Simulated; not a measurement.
**PH₃+ (doublet): one geometry, many settings at scale of all distances = 1.523**

Aim: run PH₃+ (doublet) at one geometry under a spread of methods and options, and see what each costs and gives.

Computed with an electronic-structure code, Gaussian basis. Level: the settings change from run to run.

22 further runs of the same task are left out: 1 for a known fault of the program, 15 that didn't finish, 6 set aside as unsound or not needed.

## 1. What is computed

The geometry derives from a PBE0/def2-TZVP stationary point (not a proven minimum). All distances are scaled together.

4 atoms, charge 1, spin multiplicity 2.

Atoms are counted from 1 here; the program's logs count them from 0.

No contacts short enough for the rule that draws bonds.

## 2. NEVPT4(SD)(3,5)/STO-3G

in.yaml reads:

```yaml
crystal:
  periodic: [false, false, false]
  atoms:
    - {symbol: P, position_ang: [0.000121, -0.000068, -0.050169]}
    - {symbol: H, position_ang: [2.062221, 0.022093, 0.518848]}
    - {symbol: H, position_ang: [-1.051493, 1.777014, 0.508953]}
    - {symbol: H, position_ang: [-1.014448, -1.797013, 0.513894]}
basis:
  gaussian: {orbitals: STO-3G}
total_charge: 1
magnetization: {spin_polarized: false, initial_magnetization: 1}
correlation: {method: fic_nevpt4_sd, electrons: valence, active_space: {window: {electrons: 3, orbitals: 5}, states: [{multiplicity: 2, weights: [1, 1, 1]}, {multiplicity: 4, weights: [1]}], root: 1}}
scf: {lower_state_search: off}
```

On the command line:

```bash
dft run in.yaml --threads 1 --pin off --events-out ev --progress --plain --max-ram 2393MiB
```

Standard output:

```text
Functional definition: HF
  name "HF"
  cite "Fock, Z. Phys. 61, 126 (1930) doi:10.1007/BF01340294"
  parent pbe
  exchange = exact_x
  correlation = 0
these checks for a lower state are left out or cut short: stability, starts, cluster_reference, orbital_swaps, neighbouring_geometries, increment
177 factors; integrals over basis functions are off by at most 2.6e-8 eV
mean field evaluation 1: about -9196.5503 eV, gradient 3.3e0 eV
mean field evaluation 2: about -9196.5369 eV, gradient 3.2e0 eV
mean field evaluation 4: about -9196.8158 eV, gradient 4.3e-1 eV
mean field evaluation 8: about -9196.8247 eV, gradient 5.5e-3 eV
mean field -9196.82472604 eV, -337.9770748502 hartree, gradient 6.2e-6 eV, S^2 0.750000; 0 other end points of the search recorded, 0 dependent functions left out
reference -9196.82472604 eV, -337.9770748502 hartree; 9, 8 occupied and 3, 4 virtual orbitals, 177 factors
state -9198.98682318 eV, -338.0565304545 hartree
state -9197.89553615 eV, -338.0164263960 hartree
state -9197.15147288 eV, -337.9890825751 hartree
state -9198.98682318 eV, -338.0565304545 hartree; corrected -9201.23069251 eV, -338.1389911316 hartree
state -9197.89553615 eV, -338.0164263960 hartree; corrected -9199.85947234 eV, -338.0885997198 hartree
state -9197.15147288 eV, -337.9890825751 hartree; corrected -9199.40103095 eV, -338.0717523096 hartree
state -9197.19550842 eV, -337.9907008515 hartree
state -9197.19550842 eV, -337.9907008515 hartree; corrected -9199.20630062 eV, -338.0645961017 hartree
Total energy: -9199.85947234 eV, -338.0885997198 hartree
Checks for a lower state left out: stability, starts, cluster_reference, orbital_swaps, neighbouring_geometries, increment
```

Run time: 0.24 s. Hardware: 1 thread of Arm Neoverse V1, shared host.

From the report: 50 determinants; active occupations (of the averaged states) 1.25, 1.00, 0.59, 0.16, 0.00.

## 3. HF/6-31G*

in.yaml reads:

```yaml
crystal:
  periodic: [false, false, false]
  atoms:
    - {symbol: P, position_ang: [0.000121, -0.000068, -0.050169]}
    - {symbol: H, position_ang: [2.062221, 0.022093, 0.518848]}
    - {symbol: H, position_ang: [-1.051493, 1.777014, 0.508953]}
    - {symbol: H, position_ang: [-1.014448, -1.797013, 0.513894]}
basis:
  gaussian: {orbitals: "6-31G*"}
total_charge: 1
magnetization: {spin_polarized: false, initial_magnetization: 1}
hamiltonian: {xc: hf}
output: {forces: true, orbitals: {seedname: orbitals}}
```

Same command.

Standard output, cut to the lines that bear on the results:

```text
Functional definition: HF
  name "HF"
  cite "Fock, Z. Phys. 61, 126 (1930) doi:10.1007/BF01340294"
  parent pbe
[...]
261 factors; integrals over basis functions are off by at most 3.3e-4 eV
[...]
mean field -9301.86223651 eV, -341.8371321630 hartree, gradient 1.5e-5 eV, S^2 0.750000; 0 other end points of the search recorded, 0 dependent functions left out
[...]
reference -9301.86223651 eV, -341.8371321630 hartree; 9, 8 occupied and 16, 17 virtual orbitals, 261 factors
Total energy: -9301.86223651 eV, -341.8371321630 hartree
Atom 0 at     0.000121    -0.000068    -0.050169 Å, force    -0.006571     0.003698     2.723851 eV/Å
Atom 1 at     2.062221     0.022093     0.518848 Å, force    -3.649821    -0.039098    -0.916711 eV/Å
Atom 2 at    -1.051493     1.777014     0.508953 Å, force     1.860978    -3.145040    -0.899198 eV/Å
Atom 3 at    -1.014448    -1.797013     0.513894 Å, force     1.795414     3.180441    -0.907943 eV/Å
Dipole moment:    -0.000530     0.000298     0.219556 e Å
```

Run time: 0.15 s. Hardware: 1 thread of Arm Neoverse V1, shared host.

## 4. BCCD/def2-SVPD

in.yaml reads:

```yaml
crystal:
  periodic: [false, false, false]
  atoms:
    - {symbol: P, position_ang: [0.000121, -0.000068, -0.050169]}
    - {symbol: H, position_ang: [2.062221, 0.022093, 0.518848]}
    - {symbol: H, position_ang: [-1.051493, 1.777014, 0.508953]}
    - {symbol: H, position_ang: [-1.014448, -1.797013, 0.513894]}
basis:
  gaussian: {orbitals: def2-SVPD}
total_charge: 1
magnetization: {spin_polarized: true, initial_magnetization: 1}
hamiltonian: {xc: {name: PBE0}}
correlation: {method: bccd, electrons: outside_noble_gas, diis_vectors: 4}
scf: {lower_state_search: off}
output: {forces: true}
```

Launched as before.

Standard output, cut to the lines that bear on the results:

```text
Functional definition: PBE0
  name "PBE0"
  cite "Adamo & Barone, J. Chem. Phys. 110, 6158 (1999) doi:10.1063/1.478522"
  cite "Perdew, Burke & Ernzerhof, Phys. Rev. Lett. 77, 3865 (1996) doi:10.1103/PhysRevLett.77.3865"
  parent pbe
[...]
452 factors; integrals over basis functions are off by at most 8.6e-4 eV
[...]
mean field -9314.68360901 eV, -342.3083089117 hartree, gradient 4.3e-6 eV, S^2 0.758955; 0 other end points of the search recorded, 0 dependent functions left out
5 core orbitals not correlated: weight in the atoms' cores, before any rotation towards them, 1.000 or more for the frozen orbitals, at most 0.000 for the correlated occupied ones
reference -9299.73882956 eV, -341.7590983970 hartree; 4, 3 occupied and 39, 40 virtual orbitals, 452 factors
second order -4.01067846 eV of doubles, -0.19550189 eV of singles
cycle   1  -4.70352665 eV  change   -5.0e-1 eV  update   9.3e-2
[...]
cycle  21  -5.17692124 eV  change   -3.0e-7 eV  update   2.1e-7
[...]
Total energy: -9304.91575080 eV, -341.9493467434 hartree
Atom 0 at     0.000121    -0.000068    -0.050169 Å, force    -0.004954     0.002787     2.053447 eV/Å
Atom 1 at     2.062221     0.022093     0.518848 Å, force    -2.913976    -0.031160    -0.691476 eV/Å
Atom 2 at    -1.051493     1.777014     0.508953 Å, force     1.485637    -2.510826    -0.677494 eV/Å
Atom 3 at    -1.014448    -1.797013     0.513894 Å, force     1.433293     2.539199    -0.684476 eV/Å
Dipole moment:    -0.000392     0.000221     0.162561 e Å
Checks for a lower state left out: starts, cluster_reference, orbital_swaps, neighbouring_geometries, increment
```

It took 4.7 s on 1 thread of Arm Neoverse V1, shared host.

From the report: ⟨S²⟩ of the determinant 0.759 (pure doublet: 0.75); correlation -5.1769 eV; largest double amplitude 0.12.

## 5. MRCISD+Q(relaxed)(5,7)/def2-mTZVP

in.yaml reads:

```yaml
crystal:
  periodic: [false, false, false]
  atoms:
    - {symbol: P, position_ang: [0.000121, -0.000068, -0.050169]}
    - {symbol: H, position_ang: [2.062221, 0.022093, 0.518848]}
    - {symbol: H, position_ang: [-1.051493, 1.777014, 0.508953]}
    - {symbol: H, position_ang: [-1.014448, -1.797013, 0.513894]}
basis:
  gaussian: {orbitals: def2-mTZVP}
total_charge: 1
magnetization: {spin_polarized: false, initial_magnetization: 1}
correlation: {method: fic_mrcisd_q_relaxed, electrons: outside_noble_gas, active_space: {window: {electrons: 5, orbitals: 7}}}
```

Same command.

Standard output, cut to the lines that bear on the results:

```text
Functional definition: HF
  name "HF"
  cite "Fock, Z. Phys. 61, 126 (1930) doi:10.1007/BF01340294"
  parent pbe
[...]
284 factors; integrals over basis functions are off by at most 4.1e-4 eV
[...]
mean field -9302.45320639 eV, -341.8588499056 hartree, gradient 3.2e-6 eV, S^2 0.750000; 0 other end points of the search recorded, 0 dependent functions left out
reference -9302.45320639 eV, -341.8588499056 hartree; 9, 8 occupied and 22, 23 virtual orbitals, 284 factors
state -9305.33132444 eV, -341.9646187932 hartree
contracted CI cycle   1: correlation 0.00000000 eV, 0.0000000000 hartree, residual 1.04e1 eV
contracted CI cycle   2: correlation -2.05668002 eV, -0.0755815967 hartree, residual 2.33e0 eV
contracted CI cycle   3: correlation -2.16934862 eV, -0.0797220913 hartree, residual 9.83e-1 eV
contracted CI cycle   4: correlation -2.19196050 eV, -0.0805530626 hartree, residual 5.26e-1 eV
[...]
contracted CI cycle   6: correlation -2.20030662 eV, -0.0808597767 hartree, residual 1.27e-1 eV
contracted CI cycle   7: correlation -2.20072278 eV, -0.0808750706 hartree, residual 8.17e-2 eV
contracted CI cycle   8: correlation -2.20090048 eV, -0.0808816007 hartree, residual 4.64e-2 eV
contracted CI cycle   9: correlation -2.20095526 eV, -0.0808836140 hartree, residual 2.26e-2 eV
contracted CI cycle  10: correlation -2.20097007 eV, -0.0808841582 hartree, residual 1.33e-2 eV
contracted CI cycle  11: correlation -2.20097540 eV, -0.0808843542 hartree, residual 8.33e-3 eV
contracted CI cycle  12: correlation -2.20097708 eV, -0.0808844157 hartree, residual 4.24e-3 eV
contracted CI cycle  13: correlation -2.20097745 eV, -0.0808844295 hartree, residual 1.69e-3 eV
contracted CI cycle  14: correlation -2.20097751 eV, -0.0808844315 hartree, residual 6.24e-4 eV
state -9305.33132444 eV, -341.9646187932 hartree; corrected -9307.66737447 eV, -342.0504670482 hartree
Total energy: -9307.66737447 eV, -342.0504670482 hartree
```

Run time: 3.9 s. Hardware: 1 thread of Arm Neoverse V1, shared host.

From the report: 365 determinants; active occupations 1.80, 1.80, 0.99, 0.18, 0.12, 0.12, 0.00.

## 6. BCCD(T) on UHF/def2-SVP

in.yaml reads:

```yaml
crystal:
  periodic: [false, false, false]
  atoms:
    - {symbol: P, position_ang: [0.000121, -0.000068, -0.050169]}
    - {symbol: H, position_ang: [2.062221, 0.022093, 0.518848]}
    - {symbol: H, position_ang: [-1.051493, 1.777014, 0.508953]}
    - {symbol: H, position_ang: [-1.014448, -1.797013, 0.513894]}
basis:
  gaussian: {orbitals: def2-SVP}
total_charge: 1
magnetization: {spin_polarized: true, initial_magnetization: 1}
correlation: {method: bccd_t, electrons: outside_noble_gas}
accuracy: high
scf: {omitted_lower_state_checks: [cluster_reference]}
output: {forces: true}
```

The command is unchanged.

Standard output, cut to the lines that bear on the results:

```text
Functional definition: HF
  name "HF"
  cite "Fock, Z. Phys. 61, 126 (1930) doi:10.1007/BF01340294"
  parent pbe
[...]
584 factors; integrals over basis functions are off by at most 3.8e-9 eV
[...]
mean field -9300.66399573 eV, -341.7930976265 hartree, gradient 1.5e-8 eV, S^2 1.937055; 9 other end points of the search recorded, 0 dependent functions left out
5 core orbitals not correlated: weight in the atoms' cores, before any rotation towards them, 1.000 or more for the frozen orbitals, at most 0.000 for the correlated occupied ones
reference -9300.66399573 eV, -341.7930976265 hartree; 4, 3 occupied and 24, 25 virtual orbitals, 584 factors
second order -2.01724126 eV of doubles, -0.00000000 eV of singles
cycle   1  -2.55788830 eV  change   -5.4e-1 eV  update   9.1e-2
[...]
cycle  53  -3.90801326 eV  change   9.7e-11 eV  update  4.8e-10
perturbative correction -0.27207610 eV, -0.0099986121 hartree
WARN: the results are in doubt because among natural orbitals full CI differs from the method by -0.086 eV
[...]
Total energy: -9304.84408509 eV, -341.9467130771 hartree
Atom 0 at     0.000121    -0.000068    -0.050169 Å, force    -0.004527     0.003023     1.961151 eV/Å
Atom 1 at     2.062221     0.022093     0.518848 Å, force    -2.776991    -0.029437    -0.660420 eV/Å
Atom 2 at    -1.051493     1.777014     0.508953 Å, force     1.416025    -2.392663    -0.647095 eV/Å
Atom 3 at    -1.014448    -1.797013     0.513894 Å, force     1.365493     2.419077    -0.653636 eV/Å
Dipole moment:    -0.000449     0.000145     0.166967 e Å
In doubt: among natural orbitals full CI differs from the method by -0.086 eV
Checks for a lower state left out: cluster_reference
```

Run time: 3.3 s. Hardware: 1 thread of Arm Neoverse V1, shared host.

From the report: ⟨S²⟩ of the determinant 1.937 (pure doublet: 0.75); correlation -4.1801 eV; largest double amplitude 0.13. The determinant is far from a pure spin state, so its energy mixes those of several spin states (harmless only where they are near-degenerate, as at dissociation). The program marks this result as in doubt; its last lines say why.

[end of part 1 of 2]
